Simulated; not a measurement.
# BF− (quartet): PBE, r2SCAN, PBE0, B3LYP, wB97M-V, B2PLYP over vertical spin and charge gaps, aug-cc-pVTZ, part 2 of 3

Gaussian basis; aug-cc-pVTZ, all electrons in the functionals, frozen cores in the correlation of double hybrids and RPA. The steps go on from the part before.

## 17. B3LYP, charge -1, quartet

Input file in.yaml:

```yaml
crystal:
  periodic: [false, false, false]
  atoms:
    - {symbol: B, position_ang: [0.000000, 0.000000, 0.000000]}
    - {symbol: F, position_ang: [0.000000, 0.000000, 1.402700]}
basis:
  gaussian: {orbitals: aug-cc-pVTZ}
total_charge: -1
magnetization: {spin_polarized: true, initial_magnetization: 3}
hamiltonian: {xc: {name: B3LYP}}
```

Launch:

```bash
> dft run in.yaml --threads 2 --pin off --events-out ev --progress --plain --max-ram 15360MiB --backend cuda --devices 0, --max-vram 18GiB
```

Output, shortened:

```text
Functional definition: B3LYP
  name "B3LYP"
  cite "Stephens, Devlin, Chabalowski & Frisch, J. Phys. Chem. 98, 11623 (1994) doi:10.1021/j100096a001"
  cite "Becke, Phys. Rev. A 38, 3098 (1988) doi:10.1103/PhysRevA.38.3098"
  cite "Lee, Yang & Parr, Phys. Rev. B 37, 785 (1988) doi:10.1103/PhysRevB.37.785"
  cite "Vosko, Wilk & Nusair, Can. J. Phys. 58, 1200 (1980) doi:10.1139/p80-159"
[...]
441 factors; their error is unknown
[...]
mean field -3390.43822771 eV, -124.5963067466 hartree, gradient 3.9e-5 eV, S^2 3.752239; 8 other end points of the search recorded, 0 dependent functions left out
reference -3390.43839453 eV, -124.5963128771 hartree; 9, 6 occupied and 83, 86 virtual orbitals, 441 factors
Total energy: -3390.43839453 eV, -124.5963128771 hartree
```

It took 4.4 s on 1 × H100 (card shared with other runs) with 2 threads of AMD EPYC 7R13, shared host; peak host memory 0.78 GiB.

From the report: ⟨S²⟩ of the determinant 3.752 (pure quartet: 3.75).

## 18. B3LYP, charge -1, doublet

in.yaml, as its differences from that of step 17:

```diff
@@ -8,3 +8,3 @@
 total_charge: -1
-magnetization: {spin_polarized: true, initial_magnetization: 3}
+magnetization: {spin_polarized: true, initial_magnetization: 1}
 hamiltonian: {xc: {name: B3LYP}}
```

The command is unchanged.

Output, shortened:

```text
Functional definition: B3LYP
  name "B3LYP"
  cite "Stephens, Devlin, Chabalowski & Frisch, J. Phys. Chem. 98, 11623 (1994) doi:10.1021/j100096a001"
  cite "Becke, Phys. Rev. A 38, 3098 (1988) doi:10.1103/PhysRevA.38.3098"
  cite "Lee, Yang & Parr, Phys. Rev. B 37, 785 (1988) doi:10.1103/PhysRevB.37.785"
  cite "Vosko, Wilk & Nusair, Can. J. Phys. 58, 1200 (1980) doi:10.1139/p80-159"
[...]
441 factors; their error is unknown
[...]
mean field -3393.18220203 eV, -124.6971459431 hartree, gradient 2.3e-6 eV, S^2 0.752243; 8 other end points of the search recorded, 0 dependent functions left out
reference -3393.18235606 eV, -124.6971516037 hartree; 8, 7 occupied and 84, 85 virtual orbitals, 441 factors
Total energy: -3393.18235606 eV, -124.6971516037 hartree
```

It took 2.6 s on 1 × H100 (card shared with other runs) with 2 threads of AMD EPYC 7R13, shared host; peak host memory 0.78 GiB.

From the report: ⟨S²⟩ of the determinant 0.752 (pure doublet: 0.75).

From charge -1, quartet: -264.8 kJ/mol.

## 19. B3LYP, charge -1, sextet

in.yaml, as its differences from that of step 18:

```diff
@@ -8,3 +8,3 @@
 total_charge: -1
-magnetization: {spin_polarized: true, initial_magnetization: 1}
+magnetization: {spin_polarized: true, initial_magnetization: 5}
 hamiltonian: {xc: {name: B3LYP}}
```

Launched as before.

Output, shortened:

```text
Functional definition: B3LYP
  name "B3LYP"
  cite "Stephens, Devlin, Chabalowski & Frisch, J. Phys. Chem. 98, 11623 (1994) doi:10.1021/j100096a001"
  cite "Becke, Phys. Rev. A 38, 3098 (1988) doi:10.1103/PhysRevA.38.3098"
  cite "Lee, Yang & Parr, Phys. Rev. B 37, 785 (1988) doi:10.1103/PhysRevB.37.785"
  cite "Vosko, Wilk & Nusair, Can. J. Phys. 58, 1200 (1980) doi:10.1139/p80-159"
[...]
441 factors; their error is unknown
[...]
mean field -3380.90126303 eV, -124.2458297592 hartree, gradient 2.6e-5 eV, S^2 8.752039; 10 other end points of the search recorded, 0 dependent functions left out
reference -3380.90142805 eV, -124.2458358234 hartree; 10, 5 occupied and 82, 87 virtual orbitals, 441 factors
Total energy: -3380.90142805 eV, -124.2458358234 hartree
```

Wall time 2.5 s (1 × H100 (card shared with other runs) with 2 threads of AMD EPYC 7R13, shared host); peak host memory 0.79 GiB.

From the report: ⟨S²⟩ of the determinant 8.752 (pure sextet: 8.75).

From charge -1, quartet: +920.2 kJ/mol.

## 20. B3LYP, charge 0, triplet

in.yaml, as its differences from that of step 19:

```diff
@@ -7,4 +7,3 @@
   gaussian: {orbitals: aug-cc-pVTZ}
-total_charge: -1
-magnetization: {spin_polarized: true, initial_magnetization: 5}
+magnetization: {spin_polarized: true, initial_magnetization: 2}
 hamiltonian: {xc: {name: B3LYP}}
```

Same command.

Output, shortened:

```text
Functional definition: B3LYP
  name "B3LYP"
  cite "Stephens, Devlin, Chabalowski & Frisch, J. Phys. Chem. 98, 11623 (1994) doi:10.1021/j100096a001"
  cite "Becke, Phys. Rev. A 38, 3098 (1988) doi:10.1103/PhysRevA.38.3098"
  cite "Lee, Yang & Parr, Phys. Rev. B 37, 785 (1988) doi:10.1103/PhysRevB.37.785"
  cite "Vosko, Wilk & Nusair, Can. J. Phys. 58, 1200 (1980) doi:10.1139/p80-159"
[...]
441 factors; their error is unknown
[...]
mean field -3390.15537101 eV, -124.5859119547 hartree, gradient 5.7e-5 eV, S^2 2.001885; 0 other end points of the search recorded, 0 dependent functions left out
reference -3390.15559128 eV, -124.5859200495 hartree; 8, 6 occupied and 84, 86 virtual orbitals, 441 factors
Total energy: -3390.15559128 eV, -124.5859200495 hartree
```

It took 2.7 s on 1 × H100 (card shared with other runs) with 2 threads of AMD EPYC 7R13, shared host; peak host memory 0.77 GiB.

From the report: ⟨S²⟩ of the determinant 2.002 (pure triplet: 2.00).

From charge -1, quartet: +27.3 kJ/mol.

## 21. B3LYP, charge 0, quintet

in.yaml, as its differences from that of step 20:

```diff
@@ -7,3 +7,3 @@
   gaussian: {orbitals: aug-cc-pVTZ}
-magnetization: {spin_polarized: true, initial_magnetization: 2}
+magnetization: {spin_polarized: true, initial_magnetization: 4}
 hamiltonian: {xc: {name: B3LYP}}
```

Same command.

Output, shortened:

```text
Functional definition: B3LYP
  name "B3LYP"
  cite "Stephens, Devlin, Chabalowski & Frisch, J. Phys. Chem. 98, 11623 (1994) doi:10.1021/j100096a001"
  cite "Becke, Phys. Rev. A 38, 3098 (1988) doi:10.1103/PhysRevA.38.3098"
  cite "Lee, Yang & Parr, Phys. Rev. B 37, 785 (1988) doi:10.1103/PhysRevB.37.785"
  cite "Vosko, Wilk & Nusair, Can. J. Phys. 58, 1200 (1980) doi:10.1139/p80-159"
[...]
441 factors; their error is unknown
[...]
mean field -3381.46967649 eV, -124.2667185687 hartree, gradient 2.2e-5 eV, S^2 6.002053; 0 other end points of the search recorded, 0 dependent functions left out
reference -3381.46991444 eV, -124.2667273132 hartree; 9, 5 occupied and 83, 87 virtual orbitals, 441 factors
Total energy: -3381.46991444 eV, -124.2667273132 hartree
```

Wall time 1.3 s (1 × H100 (card shared with other runs) with 2 threads of AMD EPYC 7R13, shared host); peak host memory 0.78 GiB.

From the report: ⟨S²⟩ of the determinant 6.002 (pure quintet: 6.00).

From charge -1, quartet: +865.3 kJ/mol.

## 22. wB97M-V, charge -1, quartet

Input file in.yaml:

```yaml
crystal:
  periodic: [false, false, false]
  atoms:
    - {symbol: B, position_ang: [0.000000, 0.000000, 0.000000]}
    - {symbol: F, position_ang: [0.000000, 0.000000, 1.402700]}
basis:
  gaussian: {orbitals: aug-cc-pVTZ}
total_charge: -1
magnetization: {spin_polarized: true, initial_magnetization: 3}
hamiltonian: {xc: {name: wB97M-V}}
output: {forces: true, orbitals: {seedname: orbitals}}
```

Launched as before.

Output:

```text
Functional definition: wB97M-V
  name "wB97M-V"
  cite "Mardirossian & Head-Gordon, J. Chem. Phys. 144, 214110 (2016) doi:10.1063/1.4952647"
  cite "Becke, J. Chem. Phys. 107, 8554 (1997) doi:10.1063/1.475007"
  cite "Vydrov & Van Voorhis, J. Chem. Phys. 133, 244103 (2010) doi:10.1063/1.3521275"
  # Of w^i u^j: cxij and so on, Table III.
  parameter omega = 0.3/bohr
  parameter cx = 0.15
  parameter cx01 = 1.007
  parameter cx10 = 0.259
  parameter css00 = 0.443
  parameter css04 = -1.437
  parameter css10 = -4.535
  parameter css20 = -3.390
  parameter css43 = 4.278
  parameter cos00 = 1.000
  parameter cos10 = 1.358
  parameter cos20 = 2.924
  parameter cos21 = -8.812
  parameter cos60 = -1.390
  parameter cos61 = 9.142
  parameter b = 6.0
  parameter c = 0.01
  gx(w, u) = 1 - cx + cx01*u + cx10*w
  gss(w, u) = css00 + css04*u^4 + css10*w + css20*w^2 + css43*w^4*u^3
  gos(w, u) = cos00 + cos10*w + (cos20 + cos21*u)*w^2 + (cos60 + cos61*u)*w^6
  exchange = spin_sum(e_x_unif_sr(omega)*gx(b97_w, b97_u_x)) + cx*exact_x_sr(omega) + exact_x_lr(omega)
  correlation = spin_sum(e_c_pw_mod_same_spin*gss(b97_w, b97_u_same))
      + integral(e_c_pw_mod_opposite_spin*gos(b97_w_opposite, b97_u_opposite)) + vv10(b, c)
441 factors; their error is unknown
141 factors; integrals over basis functions are off by at most 1.2e-4 eV
mean field evaluation 1: about -3358.9696 eV, gradient 7.7e1 eV
mean field evaluation 2: about -3360.1680 eV, gradient 1.1e2 eV
mean field evaluation 4: about -3388.9417 eV, gradient 4.6e0 eV
mean field evaluation 8: about -3389.1459 eV, gradient 2.0e-1 eV
mean field evaluation 16: about -3389.1442 eV, gradient 2.6e-3 eV
mean field evaluation 32: about -3387.6487 eV, gradient 1.7e-3 eV
mean field -3389.14417581 eV, -124.5487512168 hartree, gradient 6.0e-5 eV, S^2 3.751282; 6 other end points of the search recorded, 0 dependent functions left out
the calculation of the forces begins
reference -3389.14420400 eV, -124.5487522527 hartree; 9, 6 occupied and 83, 86 virtual orbitals, 441 factors
Total energy: -3389.14420400 eV, -124.5487522527 hartree
Atom 0 at     0.000000     0.000000     0.000000 Å, force     0.000000    -0.000000     0.587020 eV/Å
Atom 1 at     0.000000     0.000000     1.402700 Å, force    -0.000000     0.000000    -0.587020 eV/Å
Dipole moment:     0.000000    -0.000000     0.875880 e Å
```

Run time: 9.5 s. Hardware: 1 × H100 (card shared with other runs) with 2 threads of AMD EPYC 7R13, shared host; peak host memory 0.82 GiB.

From the report: ⟨S²⟩ of the determinant 3.751 (pure quartet: 3.75).

## 23. wB97M-V, charge -1, doublet

in.yaml, as its differences from that of step 22:

```diff
@@ -8,3 +8,3 @@
 total_charge: -1
-magnetization: {spin_polarized: true, initial_magnetization: 3}
+magnetization: {spin_polarized: true, initial_magnetization: 1}
 hamiltonian: {xc: {name: wB97M-V}}
```

Same command.

Output:

```text
Functional definition: wB97M-V
  name "wB97M-V"
  cite "Mardirossian & Head-Gordon, J. Chem. Phys. 144, 214110 (2016) doi:10.1063/1.4952647"
  cite "Becke, J. Chem. Phys. 107, 8554 (1997) doi:10.1063/1.475007"
  cite "Vydrov & Van Voorhis, J. Chem. Phys. 133, 244103 (2010) doi:10.1063/1.3521275"
  # Of w^i u^j: cxij and so on, Table III.
  parameter omega = 0.3/bohr
  parameter cx = 0.15
  parameter cx01 = 1.007
  parameter cx10 = 0.259
  parameter css00 = 0.443
  parameter css04 = -1.437
  parameter css10 = -4.535
  parameter css20 = -3.390
  parameter css43 = 4.278
  parameter cos00 = 1.000
  parameter cos10 = 1.358
  parameter cos20 = 2.924
  parameter cos21 = -8.812
  parameter cos60 = -1.390
  parameter cos61 = 9.142
  parameter b = 6.0
  parameter c = 0.01
  gx(w, u) = 1 - cx + cx01*u + cx10*w
  gss(w, u) = css00 + css04*u^4 + css10*w + css20*w^2 + css43*w^4*u^3
  gos(w, u) = cos00 + cos10*w + (cos20 + cos21*u)*w^2 + (cos60 + cos61*u)*w^6
  exchange = spin_sum(e_x_unif_sr(omega)*gx(b97_w, b97_u_x)) + cx*exact_x_sr(omega) + exact_x_lr(omega)
  correlation = spin_sum(e_c_pw_mod_same_spin*gss(b97_w, b97_u_same))
      + integral(e_c_pw_mod_opposite_spin*gos(b97_w_opposite, b97_u_opposite)) + vv10(b, c)
441 factors; their error is unknown
141 factors; integrals over basis functions are off by at most 1.2e-4 eV
mean field evaluation 1: about -3381.6732 eV, gradient 5.3e1 eV
mean field evaluation 2: about -3379.0573 eV, gradient 6.9e1 eV
mean field evaluation 4: about -3391.0862 eV, gradient 1.9e0 eV
mean field evaluation 8: about -3391.1432 eV, gradient 2.1e-1 eV
mean field evaluation 16: about -3391.1392 eV, gradient 6.1e-3 eV
mean field evaluation 32: about -3392.0019 eV, gradient 9.5e-5 eV
mean field evaluation 64: about -3391.2249 eV, gradient 9.7e-1 eV
mean field -3392.00191119 eV, -124.6537710549 hartree, gradient 1.9e-5 eV, S^2 0.751125; 6 other end points of the search recorded, 0 dependent functions left out
the calculation of the forces begins
reference -3392.00194089 eV, -124.6537721462 hartree; 8, 7 occupied and 84, 85 virtual orbitals, 441 factors
Total energy: -3392.00194089 eV, -124.6537721462 hartree
Atom 0 at     0.000000     0.000000     0.000000 Å, force    -0.000000    -0.000000     2.037934 eV/Å
Atom 1 at     0.000000     0.000000     1.402700 Å, force     0.000000     0.000000    -2.037934 eV/Å
Dipole moment:     0.000000     0.000000     1.021335 e Å
```

Wall time 3.6 s (1 × H100 (card shared with other runs) with 2 threads of AMD EPYC 7R13, shared host); peak host memory 0.83 GiB.

From the report: ⟨S²⟩ of the determinant 0.751 (pure doublet: 0.75).

From charge -1, quartet: -275.7 kJ/mol.

## 24. wB97M-V, charge -1, sextet

in.yaml, as its differences from that of step 23:

```diff
@@ -8,3 +8,3 @@
 total_charge: -1
-magnetization: {spin_polarized: true, initial_magnetization: 1}
+magnetization: {spin_polarized: true, initial_magnetization: 5}
 hamiltonian: {xc: {name: wB97M-V}}
```

Launched as before.

Output:

```text
Functional definition: wB97M-V
  name "wB97M-V"
  cite "Mardirossian & Head-Gordon, J. Chem. Phys. 144, 214110 (2016) doi:10.1063/1.4952647"
  cite "Becke, J. Chem. Phys. 107, 8554 (1997) doi:10.1063/1.475007"
  cite "Vydrov & Van Voorhis, J. Chem. Phys. 133, 244103 (2010) doi:10.1063/1.3521275"
  # Of w^i u^j: cxij and so on, Table III.
  parameter omega = 0.3/bohr
  parameter cx = 0.15
  parameter cx01 = 1.007
  parameter cx10 = 0.259
  parameter css00 = 0.443
  parameter css04 = -1.437
  parameter css10 = -4.535
  parameter css20 = -3.390
  parameter css43 = 4.278
  parameter cos00 = 1.000
  parameter cos10 = 1.358
  parameter cos20 = 2.924
  parameter cos21 = -8.812
  parameter cos60 = -1.390
  parameter cos61 = 9.142
  parameter b = 6.0
  parameter c = 0.01
  gx(w, u) = 1 - cx + cx01*u + cx10*w
  gss(w, u) = css00 + css04*u^4 + css10*w + css20*w^2 + css43*w^4*u^3
  gos(w, u) = cos00 + cos10*w + (cos20 + cos21*u)*w^2 + (cos60 + cos61*u)*w^6
  exchange = spin_sum(e_x_unif_sr(omega)*gx(b97_w, b97_u_x)) + cx*exact_x_sr(omega) + exact_x_lr(omega)
  correlation = spin_sum(e_c_pw_mod_same_spin*gss(b97_w, b97_u_same))
      + integral(e_c_pw_mod_opposite_spin*gos(b97_w_opposite, b97_u_opposite)) + vv10(b, c)
441 factors; their error is unknown
141 factors; integrals over basis functions are off by at most 1.2e-4 eV
mean field evaluation 1: about -3311.0967 eV, gradient 1.0e2 eV
mean field evaluation 2: about -3333.8911 eV, gradient 1.2e2 eV
mean field evaluation 4: about -3378.9823 eV, gradient 6.3e0 eV
mean field evaluation 8: about -3379.5473 eV, gradient 2.1e-1 eV
mean field evaluation 16: about -3379.5440 eV, gradient 3.2e-3 eV
mean field evaluation 32: about -3379.4627 eV, gradient 9.1e-1 eV
a density is far from that of the atoms, so the factors are made again for it
569 factors; integrals over basis functions are off by at most 1.2e-3 eV
144 factors; integrals over basis functions are off by at most 1.9e-5 eV
mean field -3379.54404209 eV, -124.1959528096 hartree, gradient 2.5e-5 eV, S^2 8.751531; 0 other end points of the search recorded, 0 dependent functions left out
the calculation of the forces begins
reference -3379.54406778 eV, -124.1959537536 hartree; 10, 5 occupied and 82, 87 virtual orbitals, 569 factors
Total energy: -3379.54406778 eV, -124.1959537536 hartree
Atom 0 at     0.000000     0.000000     0.000000 Å, force    -0.000000     0.000000    -6.410858 eV/Å
Atom 1 at     0.000000     0.000000     1.402700 Å, force     0.000000    -0.000000     6.410858 eV/Å
Dipole moment:     0.000000     0.000000    -0.023701 e Å
```

Run time: 3.6 s. Hardware: 1 × H100 (card shared with other runs) with 2 threads of AMD EPYC 7R13, shared host; peak host memory 0.82 GiB.

From the report: ⟨S²⟩ of the determinant 8.752 (pure sextet: 8.75).

From charge -1, quartet: +926.3 kJ/mol.

## 25. wB97M-V, charge 0, triplet

in.yaml, as its differences from that of step 24:

```diff
@@ -7,4 +7,3 @@
   gaussian: {orbitals: aug-cc-pVTZ}
-total_charge: -1
-magnetization: {spin_polarized: true, initial_magnetization: 5}
+magnetization: {spin_polarized: true, initial_magnetization: 2}
 hamiltonian: {xc: {name: wB97M-V}}
```

The command is unchanged.

Output:

```text
Functional definition: wB97M-V
  name "wB97M-V"
  cite "Mardirossian & Head-Gordon, J. Chem. Phys. 144, 214110 (2016) doi:10.1063/1.4952647"
  cite "Becke, J. Chem. Phys. 107, 8554 (1997) doi:10.1063/1.475007"
  cite "Vydrov & Van Voorhis, J. Chem. Phys. 133, 244103 (2010) doi:10.1063/1.3521275"
  # Of w^i u^j: cxij and so on, Table III.
  parameter omega = 0.3/bohr
  parameter cx = 0.15
  parameter cx01 = 1.007
  parameter cx10 = 0.259
  parameter css00 = 0.443
  parameter css04 = -1.437
  parameter css10 = -4.535
  parameter css20 = -3.390
  parameter css43 = 4.278
  parameter cos00 = 1.000
  parameter cos10 = 1.358
  parameter cos20 = 2.924
  parameter cos21 = -8.812
  parameter cos60 = -1.390
  parameter cos61 = 9.142
  parameter b = 6.0
  parameter c = 0.01
  gx(w, u) = 1 - cx + cx01*u + cx10*w
  gss(w, u) = css00 + css04*u^4 + css10*w + css20*w^2 + css43*w^4*u^3
  gos(w, u) = cos00 + cos10*w + (cos20 + cos21*u)*w^2 + (cos60 + cos61*u)*w^6
  exchange = spin_sum(e_x_unif_sr(omega)*gx(b97_w, b97_u_x)) + cx*exact_x_sr(omega) + exact_x_lr(omega)
  correlation = spin_sum(e_c_pw_mod_same_spin*gss(b97_w, b97_u_same))
      + integral(e_c_pw_mod_opposite_spin*gos(b97_w_opposite, b97_u_opposite)) + vv10(b, c)
441 factors; their error is unknown
141 factors; integrals over basis functions are off by at most 1.2e-4 eV
mean field evaluation 1: about -3387.4898 eV, gradient 1.7e1 eV
mean field evaluation 2: about -3387.5501 eV, gradient 2.2e1 eV
mean field evaluation 4: about -3388.9320 eV, gradient 7.4e-1 eV
mean field evaluation 8: about -3388.9382 eV, gradient 1.2e-1 eV
mean field evaluation 16: about -3388.9383 eV, gradient 4.3e-5 eV
mean field -3388.93834756 eV, -124.5411871678 hartree, gradient 4.3e-5 eV, S^2 2.001970; 0 other end points of the search recorded, 0 dependent functions left out
the calculation of the forces begins
reference -3388.93840952 eV, -124.5411894449 hartree; 8, 6 occupied and 84, 86 virtual orbitals, 441 factors
Total energy: -3388.93840952 eV, -124.5411894449 hartree
Atom 0 at     0.000000     0.000000     0.000000 Å, force     0.000000    -0.000000     3.087446 eV/Å
Atom 1 at     0.000000     0.000000     1.402700 Å, force    -0.000000     0.000000    -3.087446 eV/Å
Dipole moment:     0.000000     0.000000    -0.192201 e Å
```

It took 2.9 s on 1 × H100 (card shared with other runs) with 2 threads of AMD EPYC 7R13, shared host; peak host memory 0.82 GiB.

From the report: ⟨S²⟩ of the determinant 2.002 (pure triplet: 2.00).

From charge -1, quartet: +19.9 kJ/mol.

## 26. wB97M-V, charge 0, quintet

in.yaml, as its differences from that of step 25:

```diff
@@ -7,3 +7,3 @@
   gaussian: {orbitals: aug-cc-pVTZ}
-magnetization: {spin_polarized: true, initial_magnetization: 2}
+magnetization: {spin_polarized: true, initial_magnetization: 4}
 hamiltonian: {xc: {name: wB97M-V}}
```

The command is unchanged.

Output:

```text
Functional definition: wB97M-V
  name "wB97M-V"
  cite "Mardirossian & Head-Gordon, J. Chem. Phys. 144, 214110 (2016) doi:10.1063/1.4952647"
  cite "Becke, J. Chem. Phys. 107, 8554 (1997) doi:10.1063/1.475007"
  cite "Vydrov & Van Voorhis, J. Chem. Phys. 133, 244103 (2010) doi:10.1063/1.3521275"
  # Of w^i u^j: cxij and so on, Table III.
  parameter omega = 0.3/bohr
  parameter cx = 0.15
  parameter cx01 = 1.007
  parameter cx10 = 0.259
  parameter css00 = 0.443
  parameter css04 = -1.437
  parameter css10 = -4.535
  parameter css20 = -3.390
  parameter css43 = 4.278
  parameter cos00 = 1.000
  parameter cos10 = 1.358
  parameter cos20 = 2.924
  parameter cos21 = -8.812
  parameter cos60 = -1.390
  parameter cos61 = 9.142
  parameter b = 6.0
  parameter c = 0.01
  gx(w, u) = 1 - cx + cx01*u + cx10*w
  gss(w, u) = css00 + css04*u^4 + css10*w + css20*w^2 + css43*w^4*u^3
  gos(w, u) = cos00 + cos10*w + (cos20 + cos21*u)*w^2 + (cos60 + cos61*u)*w^6
  exchange = spin_sum(e_x_unif_sr(omega)*gx(b97_w, b97_u_x)) + cx*exact_x_sr(omega) + exact_x_lr(omega)
  correlation = spin_sum(e_c_pw_mod_same_spin*gss(b97_w, b97_u_same))
      + integral(e_c_pw_mod_opposite_spin*gos(b97_w_opposite, b97_u_opposite)) + vv10(b, c)
441 factors; their error is unknown
141 factors; integrals over basis functions are off by at most 1.2e-4 eV
mean field evaluation 1: about -3377.6205 eV, gradient 2.1e1 eV
mean field evaluation 2: about -3379.4386 eV, gradient 1.8e1 eV
mean field evaluation 4: about -3380.3131 eV, gradient 8.3e-1 eV
mean field evaluation 8: about -3380.3183 eV, gradient 9.8e-2 eV
mean field evaluation 16: about -3380.3183 eV, gradient 2.7e-5 eV
mean field -3380.31833420 eV, -124.2244075199 hartree, gradient 2.7e-5 eV, S^2 6.001777; 0 other end points of the search recorded, 0 dependent functions left out
the calculation of the forces begins
reference -3380.31840261 eV, -124.2244100337 hartree; 9, 5 occupied and 83, 87 virtual orbitals, 441 factors
Total energy: -3380.31840261 eV, -124.2244100337 hartree
Atom 0 at     0.000000     0.000000     0.000000 Å, force     0.000000    -0.000000    -6.583875 eV/Å
Atom 1 at     0.000000     0.000000     1.402700 Å, force    -0.000000     0.000000     6.583875 eV/Å
Dipole moment:     0.000000     0.000000     0.620081 e Å
```

Wall time 5.5 s (1 × H100 (card shared with other runs) with 2 threads of AMD EPYC 7R13, shared host); peak host memory 0.82 GiB.

From the report: ⟨S²⟩ of the determinant 6.002 (pure quintet: 6.00).

From charge -1, quartet: +851.6 kJ/mol.

(Part 2 of 3 ends here.)
